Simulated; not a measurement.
In r²SCAN in a plane-wave PAW code, ZnCu₂SnS₄ in the tetragonal phase (I-4; Pearson symbol tI16) relaxes to a = 5.414 Å, c = 10.821 Å. Cu on 2a has 4 nearest neighbours from 2.30 Å (tetrahedral); Cu on 2c has 4 nearest neighbours from 2.30 Å (tetrahedral); Zn has 4 nearest neighbours from 2.34 Å (tetrahedral); Sn has 4 nearest neighbours from 2.44 Å (tetrahedral). Against the elements it lies at -0.57 eV/atom, with no fitted shifts.

The Kohn–Sham gap is 0.47 eV (direct). The valence maximum lies at Γ and the conduction minimum at Γ. The screened hybrid HSE06 puts the gap at 1.31 eV. Gap from r²SCAN with spin–orbit coupling: 0.47 eV. Electrons at the band edge weigh 0.11 mₑ (isotropic). The hole mass is 0.12, 0.81, 0.81 mₑ (principal values).

The bulk modulus is 77.1 GPa. Bader charges are Cu +0.54, Zn +0.94, Sn +1.53, S -0.89 e.

Measured, for comparison: c (Å) 10.871 [temperature not stated; as given in S. Poyyapakkam Ramkumar, Y. Gillet, A. Miglio et al., Physical review. B. (2016), arXiv:1610.05678] against 10.821. The calculation is for a static lattice.

The cell was relaxed with r²SCAN under the symmetry of its start. No spin polarisation was allowed. The references are the lowest solids computed at this level, not always the standard phases. Scalar-relativistic: spin–orbit coupling is off unless named, which matters more the heavier the elements.

Potentials: the later of the program's two PAW sets.
